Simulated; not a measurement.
We consider rock-salt CaTe, described by PBEsol+SOC (plane waves, PAW).

Numerical settings: plane-wave cutoff 520 eV, 10×10×10 k mesh, Fermi–Dirac smearing 0.01 eV, PAW data made under PBE.

Computed points:

```json
[
 {"V (Å³/atom)": "29.277", "E − E_lowest (meV/atom)": "15.73"},
 {"V (Å³/atom)": "29.900", "E − E_lowest (meV/atom)": "6.75"},
 {"V (Å³/atom)": "30.523", "E − E_lowest (meV/atom)": "1.63"},
 {"V (Å³/atom)": "31.146", "E − E_lowest (meV/atom)": "0.00"},
 {"V (Å³/atom)": "31.769", "E − E_lowest (meV/atom)": "1.51"},
 {"V (Å³/atom)": "32.391", "E − E_lowest (meV/atom)": "5.86"},
 {"V (Å³/atom)": "33.014", "E − E_lowest (meV/atom)": "12.78"}
]
```

Question: What bulk modulus B0 and pressure derivative B′ does a third-order Birch–Murnaghan fit give?

Answer: V0 = 31.147 Å³/atom, B0 = 40.4 GPa, B′ = 4.1 (fit to the energies at full precision).

Measured, for comparison: bulk modulus 41.8 GPa (temperature not stated, not corrected to a static lattice; as tabulated in Roshan et al. (2021), arXiv:2110.13857); equilibrium volume per atom 31.98 Å³/atom (room temperature, not corrected to a static lattice; as tabulated in Lucero et al. (2012), arXiv:1111.4515). Computed less measured: bulk modulus -3.3 % (against room or unstated temperature, where such soft solids are markedly softer), equilibrium volume per atom -2.6 %.

Computing time: around 5 core-minutes (rough).
